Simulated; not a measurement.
# AlNH (doublet): B3LYP, wB97M-V over a scan of the distance N2–H3, 6-31G, part 2 of 2

Gaussian basis; 6-31G, all electrons in the functionals. Earlier steps stand in the parts before.

## Step 15: wB97M-V, 1.016 Å

in.yaml reads:

```yaml
crystal:
  periodic: [false, false, false]
  atoms:
    - {symbol: Al, position_ang: [0.000000, 0.032676, 0.636525]}
    - {symbol: N, position_ang: [0.000000, -0.106661, -1.095305]}
    - {symbol: H, position_ang: [0.000000, 0.607486, -1.818390]}
basis:
  gaussian: {orbitals: 6-31G}
magnetization: {spin_polarized: true, initial_magnetization: 1}
hamiltonian: {xc: {name: wB97M-V}}
output: {forces: true, orbitals: {seedname: orbitals}}
```

Command:

```bash
> dft run in.yaml --threads 1 --pin off --events-out ev --progress --plain --max-ram 2393MiB
```

The program printed, cut to the lines that bear on the results:

```text
Functional definition: wB97M-V
  name "wB97M-V"
  cite "Mardirossian & Head-Gordon, J. Chem. Phys. 144, 214110 (2016) doi:10.1063/1.4952647"
  cite "Becke, J. Chem. Phys. 107, 8554 (1997) doi:10.1063/1.475007"
  cite "Vydrov & Van Voorhis, J. Chem. Phys. 133, 244103 (2010) doi:10.1063/1.3521275"
  # Of w^i u^j: cxij and so on, Table III.
[...]
  gx(w, u) = 1 - cx + cx01*u + cx10*w
  gss(w, u) = css00 + css04*u^4 + css10*w + css20*w^2 + css43*w^4*u^3
  gos(w, u) = cos00 + cos10*w + (cos20 + cos21*u)*w^2 + (cos60 + cos61*u)*w^6
[...]
      + integral(e_c_pw_mod_opposite_spin*gos(b97_w_opposite, b97_u_opposite)) + vv10(b, c)
302 factors; integrals over basis functions are off by at most 2.7e-4 eV
121 factors; integrals over basis functions are off by at most 5.1e-6 eV
[...]
mean field -8098.91855678 eV, -297.6297673177 hartree, gradient 5.1e-6 eV, S^2 0.775269; 3 other end points of the search recorded, 0 dependent functions left out
[...]
reference -8098.91859077 eV, -297.6297685665 hartree; 11, 10 occupied and 13, 14 virtual orbitals, 302 factors
Total energy: -8098.91859077 eV, -297.6297685665 hartree
Atom 0 at     0.000000     0.032676     0.636525 Å, force    -0.000000    -0.089370     1.671283 eV/Å
Atom 1 at     0.000000    -0.106661    -1.095305 Å, force    -0.000000     0.092984    -1.132133 eV/Å
Atom 2 at     0.000000     0.607486    -1.818390 Å, force     0.000000    -0.003614    -0.539150 eV/Å
Dipole moment:    -0.000000     0.130934     0.076581 e Å
```

Wall time 8 s (1 thread of Arm Neoverse V1, shared host).

From the report: ⟨S²⟩ of the determinant 0.775 (pure doublet: 0.75).

## Step 16: wB97M-V, 1.110 Å

in.yaml reads:

```yaml
crystal:
  periodic: [false, false, false]
  atoms:
    - {symbol: Al, position_ang: [0.000000, 0.031096, 0.638125]}
    - {symbol: N, position_ang: [0.000000, -0.108241, -1.093705]}
    - {symbol: H, position_ang: [0.000000, 0.671751, -1.883459]}
basis:
  gaussian: {orbitals: 6-31G}
magnetization: {spin_polarized: true, initial_magnetization: 1}
hamiltonian: {xc: {name: wB97M-V}}
output: {forces: true, orbitals: {seedname: orbitals}}
```

The command is unchanged.

The program printed, cut to the lines that bear on the results:

```text
Functional definition: wB97M-V
  name "wB97M-V"
  cite "Mardirossian & Head-Gordon, J. Chem. Phys. 144, 214110 (2016) doi:10.1063/1.4952647"
  cite "Becke, J. Chem. Phys. 107, 8554 (1997) doi:10.1063/1.475007"
  cite "Vydrov & Van Voorhis, J. Chem. Phys. 133, 244103 (2010) doi:10.1063/1.3521275"
  # Of w^i u^j: cxij and so on, Table III.
[...]
  gx(w, u) = 1 - cx + cx01*u + cx10*w
  gss(w, u) = css00 + css04*u^4 + css10*w + css20*w^2 + css43*w^4*u^3
  gos(w, u) = cos00 + cos10*w + (cos20 + cos21*u)*w^2 + (cos60 + cos61*u)*w^6
[...]
      + integral(e_c_pw_mod_opposite_spin*gos(b97_w_opposite, b97_u_opposite)) + vv10(b, c)
302 factors; integrals over basis functions are off by at most 2.4e-4 eV
121 factors; integrals over basis functions are off by at most 2.9e-6 eV
[...]
mean field -8098.79163341 eV, -297.6251029698 hartree, gradient 4.6e-6 eV, S^2 0.774634; 3 other end points of the search recorded, 0 dependent functions left out
[...]
reference -8098.79166756 eV, -297.6251042248 hartree; 11, 10 occupied and 13, 14 virtual orbitals, 302 factors
Total energy: -8098.79166756 eV, -297.6251042248 hartree
Atom 0 at     0.000000     0.031096     0.638125 Å, force     0.000000    -0.012682     1.762300 eV/Å
Atom 1 at     0.000000    -0.108241    -1.093705 Å, force     0.000000     2.125559    -3.558646 eV/Å
Atom 2 at     0.000000     0.671751    -1.883459 Å, force    -0.000000    -2.112877     1.796347 eV/Å
Dipole moment:     0.000000     0.136381     0.078883 e Å
```

Wall time 8 s (1 thread of Arm Neoverse V1, shared host).

From the report: ⟨S²⟩ of the determinant 0.775 (pure doublet: 0.75).

From 1.016 Å: +12.2 kJ/mol.

## Step 17: wB97M-V, 1.243 Å

in.yaml reads:

```yaml
crystal:
  periodic: [false, false, false]
  atoms:
    - {symbol: Al, position_ang: [0.000000, 0.028853, 0.640397]}
    - {symbol: N, position_ang: [0.000000, -0.110484, -1.091433]}
    - {symbol: H, position_ang: [0.000000, 0.762967, -1.975816]}
basis:
  gaussian: {orbitals: 6-31G}
magnetization: {spin_polarized: true, initial_magnetization: 1}
hamiltonian: {xc: {name: wB97M-V}}
output: {orbitals: {seedname: orbitals}}
```

The command is unchanged.

The program printed, cut to the lines that bear on the results:

```text
Functional definition: wB97M-V
  name "wB97M-V"
  cite "Mardirossian & Head-Gordon, J. Chem. Phys. 144, 214110 (2016) doi:10.1063/1.4952647"
  cite "Becke, J. Chem. Phys. 107, 8554 (1997) doi:10.1063/1.475007"
  cite "Vydrov & Van Voorhis, J. Chem. Phys. 133, 244103 (2010) doi:10.1063/1.3521275"
  # Of w^i u^j: cxij and so on, Table III.
[...]
  gx(w, u) = 1 - cx + cx01*u + cx10*w
  gss(w, u) = css00 + css04*u^4 + css10*w + css20*w^2 + css43*w^4*u^3
  gos(w, u) = cos00 + cos10*w + (cos20 + cos21*u)*w^2 + (cos60 + cos61*u)*w^6
[...]
      + integral(e_c_pw_mod_opposite_spin*gos(b97_w_opposite, b97_u_opposite)) + vv10(b, c)
302 factors; integrals over basis functions are off by at most 2.2e-4 eV
121 factors; integrals over basis functions are off by at most 3.7e-6 eV
[...]
mean field -8098.26728266 eV, -297.6058334349 hartree, gradient 9.3e-6 eV, S^2 0.774028; 3 other end points of the search recorded, 0 dependent functions left out
reference -8098.26731700 eV, -297.6058346969 hartree; 11, 10 occupied and 13, 14 virtual orbitals, 302 factors
Total energy: -8098.26731700 eV, -297.6058346969 hartree
```

It took 7 s on 1 thread of Arm Neoverse V1, shared host.

From the report: ⟨S²⟩ of the determinant 0.774 (pure doublet: 0.75).

From 1.016 Å: +62.8 kJ/mol.

## Step 18: wB97M-V, 1.371 Å

in.yaml reads:

```yaml
crystal:
  periodic: [false, false, false]
  atoms:
    - {symbol: Al, position_ang: [0.000000, 0.026694, 0.642582]}
    - {symbol: N, position_ang: [0.000000, -0.112643, -1.089248]}
    - {symbol: H, position_ang: [0.000000, 0.850753, -2.064701]}
basis:
  gaussian: {orbitals: 6-31G}
magnetization: {spin_polarized: true, initial_magnetization: 1}
hamiltonian: {xc: {name: wB97M-V}}
output: {orbitals: {seedname: orbitals}}
```

The command is unchanged.

The program printed, cut to the lines that bear on the results:

```text
Functional definition: wB97M-V
  name "wB97M-V"
  cite "Mardirossian & Head-Gordon, J. Chem. Phys. 144, 214110 (2016) doi:10.1063/1.4952647"
  cite "Becke, J. Chem. Phys. 107, 8554 (1997) doi:10.1063/1.475007"
  cite "Vydrov & Van Voorhis, J. Chem. Phys. 133, 244103 (2010) doi:10.1063/1.3521275"
  # Of w^i u^j: cxij and so on, Table III.
[...]
  gx(w, u) = 1 - cx + cx01*u + cx10*w
  gss(w, u) = css00 + css04*u^4 + css10*w + css20*w^2 + css43*w^4*u^3
  gos(w, u) = cos00 + cos10*w + (cos20 + cos21*u)*w^2 + (cos60 + cos61*u)*w^6
[...]
      + integral(e_c_pw_mod_opposite_spin*gos(b97_w_opposite, b97_u_opposite)) + vv10(b, c)
302 factors; integrals over basis functions are off by at most 2.1e-4 eV
121 factors; integrals over basis functions are off by at most 4.5e-6 eV
[...]
mean field -8097.60961798 eV, -297.5816647038 hartree, gradient 4.8e-6 eV, S^2 0.774291; 3 other end points of the search recorded, 0 dependent functions left out
reference -8097.60965242 eV, -297.5816659693 hartree; 11, 10 occupied and 13, 14 virtual orbitals, 302 factors
Total energy: -8097.60965242 eV, -297.5816659693 hartree
```

Run time: 7 s. Hardware: 1 thread of Arm Neoverse V1, shared host.

From the report: ⟨S²⟩ of the determinant 0.774 (pure doublet: 0.75).

From 1.016 Å: +126.3 kJ/mol.

## Step 19: wB97M-V, 1.635 Å

in.yaml reads:

```yaml
crystal:
  periodic: [false, false, false]
  atoms:
    - {symbol: Al, position_ang: [0.000000, 0.022242, 0.647090]}
    - {symbol: N, position_ang: [0.000000, -0.117095, -1.084740]}
    - {symbol: H, position_ang: [0.000000, 1.031812, -2.248026]}
basis:
  gaussian: {orbitals: 6-31G}
magnetization: {spin_polarized: true, initial_magnetization: 1}
hamiltonian: {xc: {name: wB97M-V}}
output: {forces: true, orbitals: {seedname: orbitals}}
```

Launched as before.

The program printed, cut to the lines that bear on the results:

```text
Functional definition: wB97M-V
  name "wB97M-V"
  cite "Mardirossian & Head-Gordon, J. Chem. Phys. 144, 214110 (2016) doi:10.1063/1.4952647"
  cite "Becke, J. Chem. Phys. 107, 8554 (1997) doi:10.1063/1.475007"
  cite "Vydrov & Van Voorhis, J. Chem. Phys. 133, 244103 (2010) doi:10.1063/1.3521275"
  # Of w^i u^j: cxij and so on, Table III.
[...]
  gx(w, u) = 1 - cx + cx01*u + cx10*w
  gss(w, u) = css00 + css04*u^4 + css10*w + css20*w^2 + css43*w^4*u^3
  gos(w, u) = cos00 + cos10*w + (cos20 + cos21*u)*w^2 + (cos60 + cos61*u)*w^6
[...]
      + integral(e_c_pw_mod_opposite_spin*gos(b97_w_opposite, b97_u_opposite)) + vv10(b, c)
302 factors; integrals over basis functions are off by at most 2.0e-4 eV
121 factors; integrals over basis functions are off by at most 6.1e-6 eV
[...]
mean field -8096.22612415 eV, -297.5308222432 hartree, gradient 8.4e-6 eV, S^2 0.792777; 1 other end points of the search recorded, 0 dependent functions left out
[...]
reference -8096.22615873 eV, -297.5308235140 hartree; 11, 10 occupied and 13, 14 virtual orbitals, 302 factors
Total energy: -8096.22615873 eV, -297.5308235140 hartree
Atom 0 at     0.000000     0.022242     0.647090 Å, force     0.000000     0.313977     2.327151 eV/Å
Atom 1 at     0.000000    -0.117095    -1.084740 Å, force    -0.000000     3.039459    -5.913605 eV/Å
Atom 2 at     0.000000     1.031812    -2.248026 Å, force     0.000000    -3.353437     3.586454 eV/Å
Dipole moment:     0.000000     0.132528     0.157940 e Å
```

It took 8 s on 1 thread of Arm Neoverse V1, shared host.

From the report: ⟨S²⟩ of the determinant 0.793 (pure doublet: 0.75).

From 1.016 Å: +259.8 kJ/mol.

## Step 20: wB97M-V, 1.866 Å

in.yaml reads:

```yaml
crystal:
  periodic: [false, false, false]
  atoms:
    - {symbol: Al, position_ang: [0.000000, 0.018346, 0.651035]}
    - {symbol: N, position_ang: [0.000000, -0.120991, -1.080795]}
    - {symbol: H, position_ang: [0.000000, 1.190239, -2.408436]}
basis:
  gaussian: {orbitals: 6-31G}
magnetization: {spin_polarized: true, initial_magnetization: 1}
hamiltonian: {xc: {name: wB97M-V}}
output: {orbitals: {seedname: orbitals}}
```

Same command.

The program printed, cut to the lines that bear on the results:

```text
Functional definition: wB97M-V
  name "wB97M-V"
  cite "Mardirossian & Head-Gordon, J. Chem. Phys. 144, 214110 (2016) doi:10.1063/1.4952647"
  cite "Becke, J. Chem. Phys. 107, 8554 (1997) doi:10.1063/1.475007"
  cite "Vydrov & Van Voorhis, J. Chem. Phys. 133, 244103 (2010) doi:10.1063/1.3521275"
  # Of w^i u^j: cxij and so on, Table III.
[...]
  gx(w, u) = 1 - cx + cx01*u + cx10*w
  gss(w, u) = css00 + css04*u^4 + css10*w + css20*w^2 + css43*w^4*u^3
  gos(w, u) = cos00 + cos10*w + (cos20 + cos21*u)*w^2 + (cos60 + cos61*u)*w^6
[...]
      + integral(e_c_pw_mod_opposite_spin*gos(b97_w_opposite, b97_u_opposite)) + vv10(b, c)
302 factors; integrals over basis functions are off by at most 2.0e-4 eV
121 factors; integrals over basis functions are off by at most 1.4e-5 eV
[...]
mean field -8095.25545738 eV, -297.4951508975 hartree, gradient 3.6e-6 eV, S^2 1.040710; 2 other end points of the search recorded, 0 dependent functions left out
reference -8095.25549218 eV, -297.4951521763 hartree; 11, 10 occupied and 13, 14 virtual orbitals, 302 factors
Total energy: -8095.25549218 eV, -297.4951521763 hartree
```

Run time: 7.5 s. Hardware: 1 thread of Arm Neoverse V1, shared host.

From the report: ⟨S²⟩ of the determinant 1.041 (pure doublet: 0.75).

From 1.016 Å: +353.4 kJ/mol.

## Step 21: wB97M-V, 2.195 Å

in.yaml reads:

```yaml
crystal:
  periodic: [false, false, false]
  atoms:
    - {symbol: Al, position_ang: [0.000000, 0.012797, 0.656653]}
    - {symbol: N, position_ang: [0.000000, -0.126540, -1.075177]}
    - {symbol: H, position_ang: [0.000000, 1.415877, -2.636898]}
basis:
  gaussian: {orbitals: 6-31G}
magnetization: {spin_polarized: true, initial_magnetization: 1}
hamiltonian: {xc: {name: wB97M-V}}
output: {orbitals: {seedname: orbitals}}
```

Same command.

The program printed, cut to the lines that bear on the results:

```text
Functional definition: wB97M-V
  name "wB97M-V"
  cite "Mardirossian & Head-Gordon, J. Chem. Phys. 144, 214110 (2016) doi:10.1063/1.4952647"
  cite "Becke, J. Chem. Phys. 107, 8554 (1997) doi:10.1063/1.475007"
  cite "Vydrov & Van Voorhis, J. Chem. Phys. 133, 244103 (2010) doi:10.1063/1.3521275"
  # Of w^i u^j: cxij and so on, Table III.
[...]
  gx(w, u) = 1 - cx + cx01*u + cx10*w
  gss(w, u) = css00 + css04*u^4 + css10*w + css20*w^2 + css43*w^4*u^3
  gos(w, u) = cos00 + cos10*w + (cos20 + cos21*u)*w^2 + (cos60 + cos61*u)*w^6
[...]
      + integral(e_c_pw_mod_opposite_spin*gos(b97_w_opposite, b97_u_opposite)) + vv10(b, c)
303 factors; integrals over basis functions are off by at most 1.8e-4 eV
121 factors; integrals over basis functions are off by at most 1.0e-5 eV
[...]
mean field -8094.57549550 eV, -297.4701627592 hartree, gradient 8.1e-6 eV, S^2 1.489014; 5 other end points of the search recorded, 0 dependent functions left out
reference -8094.57553092 eV, -297.4701640610 hartree; 11, 10 occupied and 13, 14 virtual orbitals, 303 factors
Total energy: -8094.57553092 eV, -297.4701640610 hartree
```

Run time: 19 s. Hardware: 1 thread of Arm Neoverse V1, shared host.

From the report: ⟨S²⟩ of the determinant 1.489 (pure doublet: 0.75). The determinant is far from a pure spin state, so its energy mixes those of several spin states (harmless only where they are near-degenerate, as at dissociation).

From 1.016 Å: +419.0 kJ/mol.

## Step 22: wB97M-V, 2.755 Å

in.yaml reads:

```yaml
crystal:
  periodic: [false, false, false]
  atoms:
    - {symbol: Al, position_ang: [0.000000, 0.003353, 0.666216]}
    - {symbol: N, position_ang: [0.000000, -0.135984, -1.065614]}
    - {symbol: H, position_ang: [0.000000, 1.799942, -3.025770]}
basis:
  gaussian: {orbitals: 6-31G}
magnetization: {spin_polarized: true, initial_magnetization: 1}
hamiltonian: {xc: {name: wB97M-V}}
output: {orbitals: {seedname: orbitals}}
```

Launched as before.

The program printed, cut to the lines that bear on the results:

```text
Functional definition: wB97M-V
  name "wB97M-V"
  cite "Mardirossian & Head-Gordon, J. Chem. Phys. 144, 214110 (2016) doi:10.1063/1.4952647"
  cite "Becke, J. Chem. Phys. 107, 8554 (1997) doi:10.1063/1.475007"
  cite "Vydrov & Van Voorhis, J. Chem. Phys. 133, 244103 (2010) doi:10.1063/1.3521275"
  # Of w^i u^j: cxij and so on, Table III.
[...]
  gx(w, u) = 1 - cx + cx01*u + cx10*w
  gss(w, u) = css00 + css04*u^4 + css10*w + css20*w^2 + css43*w^4*u^3
  gos(w, u) = cos00 + cos10*w + (cos20 + cos21*u)*w^2 + (cos60 + cos61*u)*w^6
[...]
      + integral(e_c_pw_mod_opposite_spin*gos(b97_w_opposite, b97_u_opposite)) + vv10(b, c)
304 factors; integrals over basis functions are off by at most 2.1e-4 eV
121 factors; integrals over basis functions are off by at most 2.4e-5 eV
[...]
mean field -8094.26892360 eV, -297.4588964499 hartree, gradient 3.2e-6 eV, S^2 1.725188; 7 other end points of the search recorded, 0 dependent functions left out
reference -8094.26895976 eV, -297.4588977785 hartree; 11, 10 occupied and 13, 14 virtual orbitals, 304 factors
Total energy: -8094.26895976 eV, -297.4588977785 hartree
```

It took 30 s on 1 thread of Arm Neoverse V1, shared host.

From the report: ⟨S²⟩ of the determinant 1.725 (pure doublet: 0.75). The determinant is far from a pure spin state, so its energy mixes those of several spin states (harmless only where they are near-degenerate, as at dissociation).

From 1.016 Å: +448.6 kJ/mol.

## Step 23: wB97M-V, 3.394 Å

in.yaml reads:

```yaml
crystal:
  periodic: [false, false, false]
  atoms:
    - {symbol: Al, position_ang: [0.000000, -0.007424, 0.677128]}
    - {symbol: N, position_ang: [0.000000, -0.146761, -1.054702]}
    - {symbol: H, position_ang: [0.000000, 2.238188, -3.469501]}
basis:
  gaussian: {orbitals: 6-31G}
magnetization: {spin_polarized: true, initial_magnetization: 1}
hamiltonian: {xc: {name: wB97M-V}}
output: {orbitals: {seedname: orbitals}}
```

Launched as before.

The program printed, cut to the lines that bear on the results:

```text
Functional definition: wB97M-V
  name "wB97M-V"
  cite "Mardirossian & Head-Gordon, J. Chem. Phys. 144, 214110 (2016) doi:10.1063/1.4952647"
  cite "Becke, J. Chem. Phys. 107, 8554 (1997) doi:10.1063/1.475007"
  cite "Vydrov & Van Voorhis, J. Chem. Phys. 133, 244103 (2010) doi:10.1063/1.3521275"
  # Of w^i u^j: cxij and so on, Table III.
[...]
  gx(w, u) = 1 - cx + cx01*u + cx10*w
  gss(w, u) = css00 + css04*u^4 + css10*w + css20*w^2 + css43*w^4*u^3
  gos(w, u) = cos00 + cos10*w + (cos20 + cos21*u)*w^2 + (cos60 + cos61*u)*w^6
[...]
      + integral(e_c_pw_mod_opposite_spin*gos(b97_w_opposite, b97_u_opposite)) + vv10(b, c)
304 factors; integrals over basis functions are off by at most 1.6e-4 eV
121 factors; integrals over basis functions are off by at most 3.0e-5 eV
[...]
mean field -8094.21704180 eV, -297.4569898286 hartree, gradient 3.0e-6 eV, S^2 1.767072; 7 other end points of the search recorded, 0 dependent functions left out
reference -8094.21707887 eV, -297.4569911912 hartree; 11, 10 occupied and 13, 14 virtual orbitals, 304 factors
Total energy: -8094.21707887 eV, -297.4569911912 hartree
```

Run time: 26 s. Hardware: 1 thread of Arm Neoverse V1, shared host.

From the report: ⟨S²⟩ of the determinant 1.767 (pure doublet: 0.75). The determinant is far from a pure spin state, so its energy mixes those of several spin states (harmless only where they are near-degenerate, as at dissociation).

From 1.016 Å: +453.6 kJ/mol.

## Step 24: Against the wave-function levels

The yardstick is full CI for this spin, exact in this basis with these frozen cores. It comes from earlier runs at the same points. Energies in kJ/mol, counted from 1.016 Å; blanks weren't run or aren't comparable.

```csv
level,0.828 Å,0.936 Å,1.016 Å,1.110 Å,1.243 Å,1.371 Å,1.635 Å,1.866 Å,2.195 Å,2.755 Å,3.394 Å
FCI,130.8,21.3,0.0,10.3,57.1,114.8,228.4,303.0,365.2,399.1,405.1
B3LYP,126.0,19.8,0.0,11.8,61.2,122.7,250.2,338.8,405.1,439.1,446.9
wB97M-V,126.2,19.7,0.0,12.2,62.8,126.3,259.8,353.4,419.0,448.6,453.6
```

Largest miss and mean time a point (FCI took 7.5 min a point; shared hosts):

```csv
level,largest miss (kJ/mol),where,time a point
B3LYP,+41.8,3.394 Å,2 s
wB97M-V,+53.8,2.195 Å,12 s
```

## Step 25: Outcome

The summary covers parts 1 to 2.

```
             quantity                   value
span of the FCI curve            405.1 kJ/mol
  largest miss, B3LYP  +41.8 kJ/mol (3.394 Å)
largest miss, wB97M-V  +53.8 kJ/mol (2.195 Å)
```

**Reading.** Of the functionals, B3LYP keep the smallest largest miss at the points compared (at most 41.8 kJ/mol) and wB97M-V strays most (53.8 kJ/mol, at 2.195 Å). B3LYP, wB97M-V clearly break the spin symmetry at some points (⟨S²⟩ up to 1.02 above the pure value), so energy there is bought with a mixed spin. Functionals and the yardstick converge differently with the basis, so part of each miss in 6-31G is the basis.
